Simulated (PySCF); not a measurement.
# allene (C₃H₄): spin-spin couplings and electronic excitations at several levels of theory

Aim: compute the spin-spin couplings and electronic excitations of allene (C₃H₄) (`C=C=C`) at several levels, and see how far they spread and what each costs.

Computed with PySCF 2.14.0, with density-fitted response routines of our own, on a single molecule in the gas phase. Atoms are numbered from 0 throughout.

**The experiment to reproduce.**

NIST CCCBDB Release 22 (SRD 101), experimental dipoles reports, for the gas: dipole moment 0 D.

From NIST CCCBDB Release 22 (SRD 101), experimental polarizabilities, for the gas: polarisability 5.69 Å³.

How close the calculation comes is told below.

## (1) The starting structure

7 atoms, charge 0, multiplicity 1; geometry from: MMFF94s.

Bonds of the start (Å): C0–C1 1.30, C1–C2 1.30, C0–H3 1.08, C0–H4 1.08, C2–H5 1.08, C2–H6 1.08.

## (2) Geometry optimisation at PBE0-D3(BJ)/def2-SVP

What the job is given:

```
{"job": {"xc": "PBE0", "basis": "def2-SVP", "d3": "d3bj", "grid": 1, "kind": "geom"}, "charge": 0, "multiplicity": 1}
C      1.297158     0.008434    -0.000359
C     -0.000000    -0.000001     0.000002
C     -1.297158    -0.008435     0.000360
H      1.854216    -0.659633    -0.646990
H      1.845839     0.683695     0.645961
H     -1.854426     0.636004    -0.669647
H     -1.845628    -0.660064     0.670673
```

Output:

```text
step   0  E = -116.42422863  max force = 0.005209
step   1  E = -116.42486812  max force = 0.002108
step   2  E = -116.42490433  max force = 0.000097
step   3  E = -116.42490449  max force = 0.000062
optimisation converged
```

Run time: 3.5 s. Hardware: 1 thread, shared host.

Relaxation path:

| step | energy from step 0 (eV) | largest force component (eV/Å) |
| --- | --- | --- |
| 0 | 0.0000 | 0.2679 |
| 1 | -0.0174 | 0.1084 |
| 2 | -0.0184 | 0.0050 |
| 3 | -0.0184 | 0.0032 |

Close pairs (by a distance rule), those that changed most:

| bond | before (Å) | after (Å) | change (Å) |
| --- | --- | --- | --- |
| C0–H4 | 1.084 | 1.095 | +0.011 |
| C2–H6 | 1.084 | 1.095 | +0.011 |
| C0–H3 | 1.084 | 1.095 | +0.011 |
| C2–H5 | 1.084 | 1.095 | +0.011 |
| C0–C1 | 1.297 | 1.308 | +0.010 |
| C1–C2 | 1.297 | 1.308 | +0.010 |

The next job starts from the end point, and lists it.

| at the end point | value |
| --- | --- |
| point group (found at 0.08 Å tolerance) | D2d |
| rotational constants (GHz, main isotopes) | 142.8, 8.871, 8.871 |
| dipole moment (D) | 0.00 |

## (3) Indirect couplings: BHandHLYP/pcJ-1

What the job is given:

```
{"job": {"kind": "j", "xc": "BHandHLYP", "basis": "pcJ-1"}, "charge": 0, "multiplicity": 1}
C      1.307622     0.008529    -0.000406
C     -0.000000     0.000000    -0.000087
C     -1.307622    -0.008531     0.000321
H      1.878524    -0.662242    -0.650854
H      1.869872     0.686749     0.649897
H     -1.878734     0.638138    -0.673916
H     -1.869661    -0.662642     0.675044
```

With the program's defaults for keys left out, this is: BHandHLYP/pcJ-1 indirect spin-spin coupling, non-relativistic, gas phase.

Output:

```text
coarse grid: 5744 points
cycle   1  E = -116.5497146321  dE =  2.751e-01  |g| = 2.113e-01  |ddm| = 2.186e+00
cycle   2  E = -116.5615427055  dE = -1.183e-02  |g| = 1.058e-01  |ddm| = 3.031e-01
cycle   3  E = -116.5643019038  dE = -2.759e-03  |g| = 2.354e-02  |ddm| = 1.007e-01
cycle   4  E = -116.5644729091  dE = -1.710e-04  |g| = 1.656e-03  |ddm| = 2.540e-02
cycle   5  E = -116.5644744280  dE = -1.519e-06  |g| = 3.955e-04  |ddm| = 2.847e-03
final grid: 55112 points
cycle   6  E = -116.5817206937  dE = -2.250e-05  |g| = 1.732e-03  |ddm| = 5.526e-03
cycle   7  E = -116.5817211147  dE = -4.210e-07  |g| = 1.258e-03  |ddm| = 2.073e-03
cycle   8  E = -116.5817214920  dE = -3.772e-07  |g| = 1.137e-04  |ddm| = 7.931e-04
cycle   9  E = -116.5817214930  dE = -1.033e-09  |g| = 9.509e-05  |ddm| = 1.366e-04
cycle  10  E = -116.5817214952  dE = -2.202e-09  |g| = 3.997e-06  |ddm| = 6.781e-05
cycle  11  E = -116.5817214952  dE = -7.248e-12  |g| = 5.201e-07  |ddm| = 5.237e-06
converged SCF energy = -116.5817214952

Indirect spin-spin couplings (Hz)
  i      j    bonds     total        FC       PSO       DSO        SD
  0 C    1 C    1    131.026   133.349    -8.074     0.110     5.641
  0 C    2 C    2      3.523     3.885    -0.495    -0.176     0.309
  0 C    3 H    1    196.215   194.786     0.712     0.486     0.231
  0 C    4 H    1    196.192   194.762     0.713     0.486     0.231
  0 C    5 H    3     15.589    15.768     0.482    -0.494    -0.167
  0 C    6 H    3     15.591    15.770     0.482    -0.494    -0.167
  1 C    2 C    1    131.026   133.349    -8.074     0.110     5.641
  1 C    3 H    2    -12.718   -11.149    -1.063    -0.564     0.058
  1 C    4 H    2    -12.726   -11.157    -1.064    -0.564     0.058
  1 C    5 H    2    -12.718   -11.149    -1.063    -0.564     0.058
  1 C    6 H    2    -12.726   -11.157    -1.064    -0.564     0.058
  2 C    3 H    3     15.589    15.768     0.482    -0.494    -0.167
  2 C    4 H    3     15.591    15.770     0.482    -0.494    -0.167
  2 C    5 H    1    196.215   194.785     0.712     0.486     0.231
  2 C    6 H    1    196.193   194.763     0.713     0.486     0.231
  3 H    4 H    2    -20.110   -20.506     3.951    -3.700     0.145
  3 H    5 H    4    -14.822   -14.607     1.328    -1.510    -0.034
  3 H    6 H    4    -14.823   -14.608     1.328    -1.510    -0.034
  4 H    5 H    4    -14.823   -14.608     1.328    -1.510    -0.034
  4 H    6 H    4    -14.824   -14.609     1.328    -1.510    -0.034
  5 H    6 H    2    -20.110   -20.506     3.951    -3.700     0.145
```

Run time: 5.8 s. Hardware: 1 thread, shared host.

A choice of the couplings up to four bonds, sorted by the number of bonds, with means over like pairs; isotopes 13C, 1H:

| pair | bonds | J (Hz) | Fermi contact (Hz) | measured size |
| --- | --- | --- | --- | --- |
| C0–H3 | 1 | 196.2 | 194.8 | 168.2 |
| C0–C1 | 1 | 131.0 | 133.3 | 98.7 |
| H3–H4 | 2 | -20.1 | -20.5 | – |
| C1–H3 | 2 | -12.7 | -11.2 | – |
| C0–C2 | 2 | 3.5 | 3.9 | – |
| C0–H5 | 3 | 15.6 | 15.8 | – |
| H3–H5 | 4 | -14.8 | -14.6 | – |

Measured values: liquid or solution (compiled); San Fabian, Garcia de la Vega, Suardiaz et al., Magn. Reson. Chem. 2013, 51, 775 (SI); Jessen and Sauer, arXiv:2312.00705.

## (4) J couplings: B3LYP/pcJ-0

Same as in step 3 but for these lines:

```diff
@@ -1,2 +1,2 @@
-{"job": {"kind": "j", "xc": "BHandHLYP", "basis": "pcJ-1"}, "charge": 0, "multiplicity": 1}
+{"job": {"kind": "j", "xc": "B3LYP", "basis": "pcJ-0"}, "charge": 0, "multiplicity": 1}
 C      1.307622     0.008529    -0.000406
```

Method: B3LYP/pcJ-0 indirect spin-spin coupling, non-relativistic, gas phase.

Output:

```text
coarse grid: 5744 points
cycle   1  E = -116.4630080783  dE =  9.530e-02  |g| = 2.767e-01  |ddm| = 2.531e+00
cycle   2  E = -116.4669976820  dE = -3.990e-03  |g| = 2.549e-01  |ddm| = 6.897e-01
cycle   3  E = -116.4835069095  dE = -1.651e-02  |g| = 4.465e-02  |ddm| = 3.002e-01
cycle   4  E = -116.4838222412  dE = -3.153e-04  |g| = 2.840e-02  |ddm| = 6.584e-02
cycle   5  E = -116.4840322116  dE = -2.100e-04  |g| = 3.901e-04  |ddm| = 2.478e-02
cycle   6  E = -116.4840322608  dE = -4.918e-08  |g| = 2.509e-05  |ddm| = 5.749e-04
final grid: 55112 points
cycle   7  E = -116.4750613455  dE = -2.721e-05  |g| = 3.283e-03  |ddm| = 6.931e-03
cycle   8  E = -116.4750615955  dE = -2.500e-07  |g| = 1.886e-03  |ddm| = 4.207e-03
cycle   9  E = -116.4750623252  dE = -7.296e-07  |g| = 7.190e-04  |ddm| = 2.681e-03
cycle  10  E = -116.4750624255  dE = -1.003e-07  |g| = 3.175e-04  |ddm| = 8.469e-04
cycle  11  E = -116.4750624527  dE = -2.718e-08  |g| = 2.195e-06  |ddm| = 2.980e-04
cycle  12  E = -116.4750624527  dE = -1.222e-12  |g| = 6.739e-07  |ddm| = 2.911e-06
converged SCF energy = -116.4750624527

Indirect spin-spin couplings (Hz)
  i      j    bonds     total        FC       PSO       DSO        SD
  0 C    1 C    1     88.297    92.152    -8.050     0.133     4.062
  0 C    2 C    2     -3.916    -3.259    -0.612    -0.169     0.124
  0 C    3 H    1    159.704   158.289     0.739     0.599     0.078
  0 C    4 H    1    159.682   158.267     0.739     0.599     0.078
  0 C    5 H    3      8.408     8.858     0.200    -0.478    -0.172
  0 C    6 H    3      8.409     8.859     0.200    -0.478    -0.173
  1 C    2 C    1     88.297    92.152    -8.050     0.133     4.062
  1 C    3 H    2     -6.157    -4.333    -1.238    -0.526    -0.061
  1 C    4 H    2     -6.163    -4.339    -1.238    -0.526    -0.060
  1 C    5 H    2     -6.157    -4.333    -1.238    -0.526    -0.061
  1 C    6 H    2     -6.163    -4.339    -1.238    -0.526    -0.060
  2 C    3 H    3      8.408     8.858     0.200    -0.478    -0.172
  2 C    4 H    3      8.409     8.859     0.200    -0.478    -0.173
  2 C    5 H    1    159.704   158.288     0.739     0.599     0.078
  2 C    6 H    1    159.683   158.267     0.739     0.599     0.078
  3 H    4 H    2    -13.384   -12.681     2.420    -3.436     0.313
  3 H    5 H    4     -9.868    -9.087     0.712    -1.465    -0.028
  3 H    6 H    4     -9.869    -9.088     0.711    -1.465    -0.028
  4 H    5 H    4     -9.869    -9.088     0.711    -1.465    -0.028
  4 H    6 H    4     -9.870    -9.089     0.711    -1.465    -0.028
  5 H    6 H    2    -13.384   -12.681     2.420    -3.436     0.313
```

Wall time 2.1 s (1 thread, shared host).

In short: J(C0,H3) 159.7 Hz, J(C0,C1) 88.3 Hz, J(H3,H4) -13.4 Hz (means over like pairs).

## (5) Indirect couplings: B3LYP/pcJ-2

Same as in step 4 but for these lines:

```diff
@@ -1,2 +1,2 @@
-{"job": {"kind": "j", "xc": "B3LYP", "basis": "pcJ-0"}, "charge": 0, "multiplicity": 1}
+{"job": {"kind": "j", "xc": "B3LYP", "basis": "pcJ-2"}, "charge": 0, "multiplicity": 1}
 C      1.307622     0.008529    -0.000406
```

Method: B3LYP/pcJ-2 indirect spin-spin coupling, non-relativistic, gas phase.

Output:

```text
coarse grid: 5744 points
cycle   1  E = -116.6834997784  dE =  2.039e-01  |g| = 3.287e-01  |ddm| = 1.666e+00
cycle   2  E = -116.6814598043  dE =  2.040e-03  |g| = 3.392e-01  |ddm| = 4.068e-01
cycle   3  E = -116.7124988871  dE = -3.104e-02  |g| = 1.160e-02  |ddm| = 2.236e-01
cycle   4  E = -116.7124736469  dE =  2.524e-05  |g| = 1.583e-02  |ddm| = 1.372e-02
cycle   5  E = -116.7125349144  dE = -6.127e-05  |g| = 1.112e-03  |ddm| = 8.536e-03
cycle   6  E = -116.7125351950  dE = -2.806e-07  |g| = 8.385e-05  |ddm| = 5.770e-04
final grid: 55112 points
cycle   7  E = -116.7147000868  dE = -8.866e-05  |g| = 4.380e-03  |ddm| = 2.951e-02
cycle   8  E = -116.7146997292  dE =  3.577e-07  |g| = 4.081e-03  |ddm| = 4.526e-03
cycle   9  E = -116.7147040989  dE = -4.370e-06  |g| = 4.460e-04  |ddm| = 2.708e-03
cycle  10  E = -116.7147041030  dE = -4.158e-09  |g| = 4.537e-04  |ddm| = 4.741e-04
cycle  11  E = -116.7147041525  dE = -4.947e-08  |g| = 1.478e-05  |ddm| = 2.201e-04
cycle  12  E = -116.7147041525  dE = -4.005e-11  |g| = 1.998e-06  |ddm| = 7.471e-06
converged SCF energy = -116.7147041525

Indirect spin-spin couplings (Hz)
  i      j    bonds     total        FC       PSO       DSO        SD
  0 C    1 C    1    108.703   112.308    -7.951     0.106     4.238
  0 C    2 C    2      9.571    10.020    -0.478    -0.177     0.205
  0 C    3 H    1    180.156   178.428     0.950     0.479     0.300
  0 C    4 H    1    180.132   178.404     0.950     0.479     0.300
  0 C    5 H    3      8.203     8.236     0.536    -0.495    -0.074
  0 C    6 H    3      8.204     8.237     0.536    -0.495    -0.074
  1 C    2 C    1    108.703   112.309    -7.951     0.106     4.238
  1 C    3 H    2     -3.218    -1.675    -0.981    -0.567     0.004
  1 C    4 H    2     -3.225    -1.682    -0.981    -0.567     0.004
  1 C    5 H    2     -3.218    -1.675    -0.981    -0.567     0.004
  1 C    6 H    2     -3.225    -1.682    -0.981    -0.567     0.004
  2 C    3 H    3      8.203     8.236     0.536    -0.495    -0.074
  2 C    4 H    3      8.204     8.237     0.536    -0.495    -0.074
  2 C    5 H    1    180.155   178.427     0.950     0.479     0.300
  2 C    6 H    1    180.133   178.404     0.950     0.479     0.300
  3 H    4 H    2    -12.777   -13.474     4.124    -3.711     0.283
  3 H    5 H    4     -8.981    -8.952     1.487    -1.510    -0.006
  3 H    6 H    4     -8.982    -8.953     1.487    -1.510    -0.006
  4 H    5 H    4     -8.982    -8.953     1.487    -1.510    -0.006
  4 H    6 H    4     -8.983    -8.953     1.487    -1.510    -0.006
  5 H    6 H    2    -12.777   -13.474     4.124    -3.711     0.283
```

Wall time 15 s (1 thread, shared host).

In short: J(C0,H3) 180.1 Hz, J(C0,C1) 108.7 Hz, J(H3,H4) -12.8 Hz (means over like pairs).

## (6) Indirect couplings: B3LYP/aug-cc-pVTZ-J

Same as in step 5 but for these lines:

```diff
@@ -1,2 +1,2 @@
-{"job": {"kind": "j", "xc": "B3LYP", "basis": "pcJ-2"}, "charge": 0, "multiplicity": 1}
+{"job": {"kind": "j", "xc": "B3LYP", "basis": "aug-cc-pVTZ-J"}, "charge": 0, "multiplicity": 1}
 C      1.307622     0.008529    -0.000406
```

Level: B3LYP/aug-cc-pVTZ-J indirect spin-spin coupling, non-relativistic, gas phase.

Output:

```text
coarse grid: 5744 points
cycle   1  E = -116.6830974539  dE =  2.051e-01  |g| = 3.249e-01  |ddm| = 3.388e+00
cycle   2  E = -116.6809746255  dE =  2.123e-03  |g| = 3.365e-01  |ddm| = 5.655e-01
cycle   3  E = -116.7115965947  dE = -3.062e-02  |g| = 1.144e-02  |ddm| = 3.089e-01
cycle   4  E = -116.7115716159  dE =  2.498e-05  |g| = 1.570e-02  |ddm| = 2.492e-02
cycle   5  E = -116.7116320988  dE = -6.048e-05  |g| = 1.085e-03  |ddm| = 1.376e-02
cycle   6  E = -116.7116323684  dE = -2.695e-07  |g| = 8.403e-05  |ddm| = 1.205e-03
final grid: 55112 points
cycle   7  E = -116.7110035746  dE = -1.123e-04  |g| = 4.305e-03  |ddm| = 2.118e-01
cycle   8  E = -116.7110033672  dE =  2.074e-07  |g| = 3.788e-03  |ddm| = 8.578e-03
cycle   9  E = -116.7110070732  dE = -3.706e-06  |g| = 3.727e-04  |ddm| = 3.705e-03
cycle  10  E = -116.7110071085  dE = -3.535e-08  |g| = 1.035e-04  |ddm| = 3.622e-04
cycle  11  E = -116.7110071109  dE = -2.378e-09  |g| = 4.017e-05  |ddm| = 1.131e-04
cycle  12  E = -116.7110071113  dE = -3.612e-10  |g| = 1.982e-06  |ddm| = 3.265e-05
converged SCF energy = -116.7110071113

Indirect spin-spin couplings (Hz)
  i      j    bonds     total        FC       PSO       DSO        SD
  0 C    1 C    1    110.597   114.361    -7.602     0.107     3.730
  0 C    2 C    2      9.782    10.225    -0.457    -0.176     0.190
  0 C    3 H    1    182.196   180.614     0.888     0.487     0.208
  0 C    4 H    1    182.172   180.589     0.888     0.487     0.207
  0 C    5 H    3      8.266     8.310     0.526    -0.494    -0.075
  0 C    6 H    3      8.267     8.310     0.526    -0.494    -0.075
  1 C    2 C    1    110.596   114.361    -7.602     0.107     3.730
  1 C    3 H    2     -3.110    -1.597    -0.966    -0.564     0.017
  1 C    4 H    2     -3.118    -1.604    -0.967    -0.564     0.017
  1 C    5 H    2     -3.111    -1.597    -0.966    -0.564     0.017
  1 C    6 H    2     -3.118    -1.604    -0.967    -0.564     0.017
  2 C    3 H    3      8.266     8.309     0.526    -0.494    -0.075
  2 C    4 H    3      8.267     8.310     0.526    -0.494    -0.075
  2 C    5 H    1    182.196   180.613     0.888     0.487     0.208
  2 C    6 H    1    182.173   180.590     0.888     0.487     0.207
  3 H    4 H    2    -12.962   -13.469     3.937    -3.688     0.258
  3 H    5 H    4     -9.041    -9.011     1.481    -1.506    -0.004
  3 H    6 H    4     -9.041    -9.012     1.481    -1.506    -0.004
  4 H    5 H    4     -9.041    -9.012     1.481    -1.506    -0.004
  4 H    6 H    4     -9.042    -9.012     1.481    -1.506    -0.004
  5 H    6 H    2    -12.962   -13.469     3.937    -3.688     0.258
```

Wall time 13 s (1 thread, shared host).

This run: J(C0,H3) 182.2 Hz, J(C0,C1) 110.6 Hz, J(H3,H4) -13.0 Hz (means over like pairs).

## (7) Indirect couplings: B3LYP/6-31G-J

Same as in step 6 but for these lines:

```diff
@@ -1,2 +1,2 @@
-{"job": {"kind": "j", "xc": "B3LYP", "basis": "aug-cc-pVTZ-J"}, "charge": 0, "multiplicity": 1}
+{"job": {"kind": "j", "xc": "B3LYP", "basis": "6-31G-J"}, "charge": 0, "multiplicity": 1}
 C      1.307622     0.008529    -0.000406
```

Method: B3LYP/6-31G-J indirect spin-spin coupling, non-relativistic, gas phase.

Output:

```text
coarse grid: 5744 points
cycle   1  E = -116.6571454744  dE =  2.270e-01  |g| = 2.886e-01  |ddm| = 2.510e+00
cycle   2  E = -116.6585485611  dE = -1.403e-03  |g| = 2.856e-01  |ddm| = 6.086e-01
cycle   3  E = -116.6802371278  dE = -2.169e-02  |g| = 4.075e-02  |ddm| = 3.050e-01
cycle   4  E = -116.6804757681  dE = -2.386e-04  |g| = 2.761e-02  |ddm| = 7.185e-02
cycle   5  E = -116.6806738950  dE = -1.981e-04  |g| = 3.622e-04  |ddm| = 2.685e-02
cycle   6  E = -116.6806739358  dE = -4.076e-08  |g| = 3.481e-05  |ddm| = 6.237e-04
final grid: 55112 points
cycle   7  E = -116.6563187306  dE = -4.465e-05  |g| = 4.431e-03  |ddm| = 2.461e-02
cycle   8  E = -116.6563191672  dE = -4.365e-07  |g| = 3.714e-03  |ddm| = 8.422e-03
cycle   9  E = -116.6563229627  dE = -3.796e-06  |g| = 2.514e-04  |ddm| = 4.785e-03
cycle  10  E = -116.6563229782  dE = -1.545e-08  |g| = 1.198e-04  |ddm| = 5.168e-04
cycle  11  E = -116.6563229819  dE = -3.698e-09  |g| = 1.080e-05  |ddm| = 1.212e-04
cycle  12  E = -116.6563229819  dE = -2.609e-11  |g| = 1.110e-06  |ddm| = 7.877e-06
converged SCF energy = -116.6563229819

Indirect spin-spin couplings (Hz)
  i      j    bonds     total        FC       PSO       DSO        SD
  0 C    1 C    1    114.401   118.476    -7.993     0.129     3.790
  0 C    2 C    2      8.384     9.055    -0.635    -0.172     0.136
  0 C    3 H    1    185.801   184.032     0.924     0.608     0.237
  0 C    4 H    1    185.778   184.009     0.924     0.608     0.237
  0 C    5 H    3      9.491     9.953     0.175    -0.482    -0.155
  0 C    6 H    3      9.492     9.955     0.175    -0.482    -0.156
  1 C    2 C    1    114.401   118.476    -7.993     0.129     3.790
  1 C    3 H    2     -5.530    -3.632    -1.333    -0.532    -0.033
  1 C    4 H    2     -5.537    -3.639    -1.334    -0.532    -0.033
  1 C    5 H    2     -5.530    -3.632    -1.333    -0.532    -0.033
  1 C    6 H    2     -5.537    -3.639    -1.334    -0.532    -0.033
  2 C    3 H    3      9.491     9.953     0.175    -0.482    -0.155
  2 C    4 H    3      9.492     9.955     0.175    -0.482    -0.156
  2 C    5 H    1    185.801   184.032     0.924     0.608     0.237
  2 C    6 H    1    185.778   184.009     0.924     0.608     0.237
  3 H    4 H    2    -16.213   -14.746     1.776    -3.482     0.240
  3 H    5 H    4    -11.647   -10.561     0.413    -1.468    -0.031
  3 H    6 H    4    -11.648   -10.562     0.413    -1.468    -0.031
  4 H    5 H    4    -11.648   -10.562     0.413    -1.468    -0.031
  4 H    6 H    4    -11.649   -10.563     0.413    -1.468    -0.031
  5 H    6 H    2    -16.213   -14.746     1.776    -3.482     0.240
```

Wall time 2.3 s (1 thread, shared host).

In short: J(C0,H3) 185.8 Hz, J(C0,C1) 114.4 Hz, J(H3,H4) -16.2 Hz (means over like pairs).

## (8) J couplings: B3LYP/def2-TZVP

Same as in step 7 but for these lines:

```diff
@@ -1,2 +1,2 @@
-{"job": {"kind": "j", "xc": "B3LYP", "basis": "6-31G-J"}, "charge": 0, "multiplicity": 1}
+{"job": {"kind": "j", "xc": "B3LYP", "basis": "def2-TZVP"}, "charge": 0, "multiplicity": 1}
 C      1.307622     0.008529    -0.000406
```

Method: B3LYP/def2-TZVP indirect spin-spin coupling, non-relativistic, gas phase.

Output:

```text
coarse grid: 5744 points
cycle   1  E = -116.6826998289  dE =  2.089e-01  |g| = 3.214e-01  |ddm| = 1.981e+00
cycle   2  E = -116.6810268026  dE =  1.673e-03  |g| = 3.330e-01  |ddm| = 5.089e-01
cycle   3  E = -116.7112359041  dE = -3.021e-02  |g| = 9.457e-03  |ddm| = 2.751e-01
cycle   4  E = -116.7112124914  dE =  2.341e-05  |g| = 1.395e-02  |ddm| = 1.268e-02
cycle   5  E = -116.7112607713  dE = -4.828e-05  |g| = 9.977e-04  |ddm| = 8.598e-03
cycle   6  E = -116.7112610075  dE = -2.361e-07  |g| = 7.615e-05  |ddm| = 6.262e-04
final grid: 55112 points
cycle   7  E = -116.7079198661  dE = -1.852e-05  |g| = 3.668e-03  |ddm| = 5.203e-02
cycle   8  E = -116.7079196579  dE =  2.082e-07  |g| = 3.652e-03  |ddm| = 5.753e-03
cycle   9  E = -116.7079231977  dE = -3.540e-06  |g| = 1.494e-04  |ddm| = 2.798e-03
cycle  10  E = -116.7079231979  dE = -1.977e-10  |g| = 1.550e-04  |ddm| = 2.192e-04
cycle  11  E = -116.7079232039  dE = -5.989e-09  |g| = 1.624e-05  |ddm| = 9.582e-05
cycle  12  E = -116.7079232040  dE = -5.377e-11  |g| = 1.901e-06  |ddm| = 1.466e-05
converged SCF energy = -116.7079232040

Indirect spin-spin couplings (Hz)
  i      j    bonds     total        FC       PSO       DSO        SD
  0 C    1 C    1    111.695   115.100    -7.236     0.105     3.727
  0 C    2 C    2     10.611    11.033    -0.424    -0.178     0.180
  0 C    3 H    1    170.171   168.600     1.024     0.517     0.030
  0 C    4 H    1    170.148   168.576     1.025     0.517     0.030
  0 C    5 H    3      6.855     7.002     0.431    -0.495    -0.084
  0 C    6 H    3      6.856     7.003     0.431    -0.495    -0.084
  1 C    2 C    1    111.695   115.100    -7.236     0.105     3.727
  1 C    3 H    2     -2.075    -0.465    -1.061    -0.560     0.011
  1 C    4 H    2     -2.082    -0.471    -1.061    -0.560     0.011
  1 C    5 H    2     -2.075    -0.465    -1.061    -0.560     0.011
  1 C    6 H    2     -2.082    -0.471    -1.061    -0.560     0.011
  2 C    3 H    3      6.855     7.002     0.431    -0.495    -0.084
  2 C    4 H    3      6.855     7.003     0.431    -0.495    -0.084
  2 C    5 H    1    170.171   168.599     1.024     0.517     0.030
  2 C    6 H    1    170.149   168.577     1.025     0.517     0.030
  3 H    4 H    2    -10.123   -10.051     3.275    -3.646     0.299
  3 H    5 H    4     -7.935    -7.599     1.179    -1.499    -0.015
  3 H    6 H    4     -7.935    -7.600     1.178    -1.499    -0.015
  4 H    5 H    4     -7.935    -7.600     1.178    -1.499    -0.015
  4 H    6 H    4     -7.936    -7.601     1.178    -1.499    -0.015
  5 H    6 H    2    -10.123   -10.051     3.275    -3.646     0.299
```

Run time: 5.6 s. Hardware: 1 thread, shared host.

This basis has no tight s functions, so the Fermi-contact terms are rough.

In short: J(C0,H3) 170.2 Hz, J(C0,C1) 111.7 Hz, J(C0,C2) 10.6 Hz (means over like pairs).

(Part 1 of 2 ends here.)
